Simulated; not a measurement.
Rock-salt AgBr, treated with r²SCAN (plane waves, PAW).

Settings: plane-wave cutoff 560 eV, 10×10×10 k mesh, Fermi–Dirac smearing 0.01 eV, no spin polarisation, scalar-relativistic PAW data made under PBE.

Pressure at four volumes; x = ln(V/24.197 Å³). One pressure is withheld.

| V (Å³/atom) | x | P (GPa) |
|---|---|---|
| 22.745 | -0.0619 | ? |
| 23.229 | -0.0408 | 2.06 |
| 24.197 | 0.0000 | 0.00 |
| 25.649 | 0.0583 | -2.27 |

Q: Pass a parabola P(x) through the three rows shown, estimate the bulk modulus and its pressure derivative near zero pressure, and predict the withheld pressure.

A: Slopes between the rows: (0.00 − (2.06))/(0.0000 − (-0.0408)) = -50.49 and (-2.27 − (0.00))/(0.0583 − (0.0000)) = -38.94 GPa. Their difference over the span 0.0991 is c = 11.55/0.0991 = 116.5 GPa, so P(x) = 2.06 + (-50.49)(x − (-0.0408)) + 116.5 (x − (-0.0408))(x − (0.0000)). At the middle row B = −dP/dx = −[-50.49 + 116.5 × 0.0408] = 45.7 GPa, and B′ = dB/dP = 2c/B = 5.1. At x = -0.0619 the parabola gives 3.28 GPa; the run gives 3.30 GPa. The Birch–Murnaghan fit to the energies at all volumes has B0 = 45.4 GPa and B′ = 5.2.

Measured, for comparison: bulk modulus 43.8 GPa (195 K, not corrected to a static lattice; as tabulated in Jochym and Parlinski (2001), arXiv:1301.6254). Computed (rounded) less measured: bulk modulus +4 %. A static lattice is as a rule a little smaller and stiffer than an uncorrected measurement, which narrows the difference in the bulk modulus and would widen misses of the other sign.

The program is an electronic-structure code.
